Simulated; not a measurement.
With the unnamed program at the PBE level (PAW), MgS in the rock salt structure (Fm-3m) relaxes to a = 5.230 Å. Mg has 6 nearest neighbours from 2.61 Å (octahedral); S has 6 nearest neighbours from 2.61 Å (octahedral). Against the elements it lies at -1.44 eV/atom, with no fitted shifts.

It is gapped at this level: 2.76 eV (indirect). The valence maximum lies at Γ and the conduction minimum at X (3 equivalent valleys). HSE06 on the same cell gives 3.77 eV. The electron mass is 0.29, 0.29, 0.52 mₑ (principal values).

An equation-of-state fit gives a bulk modulus of 73.9 GPa. The relaxed-ion elastic constants in GPa are C11 = 139, C12 = 41.6, C44 = 53.9. The elastic constants imply a Debye temperature near 560 K. Perturbation theory gives ε∞ = 5.41. Letting the ions move raises it to ε0 = 16.4. Born charges are Mg +2.35, S -2.35 e. The phonon dispersion is stable (no imaginary branch). Without the LO–TO term the highest mode at Γ lies at 224 cm⁻¹. Bader charges are Mg +1.67, S -1.67 e.

Measured, for comparison: a (Å) 5.188 [static lattice; 0 K; as given in Tamar Goldzak, Xiao Wang, Hong-Zhou Ye et al., The Journal of Chemical Physics (2022), arXiv:2208.04865] against 5.230; B₀ (GPa) 81.0 [static lattice; 0 K; as given in Tamar Goldzak, Xiao Wang, Hong-Zhou Ye et al., The Journal of Chemical Physics (2022), arXiv:2208.04865] against 73.9; ω_TO (cm⁻¹) 240 [temperature not stated; as given in Artem Chmeruk, Maribel Núñez-Valdez, Applied Physics A (2023), arXiv:2212.11645] against 224. The calculation is for a static lattice.

The PBE relaxation kept the symmetry of its start. The references are the lowest solids computed at this level, not always the standard phases.

Potentials: the later of the program's two PAW sets.
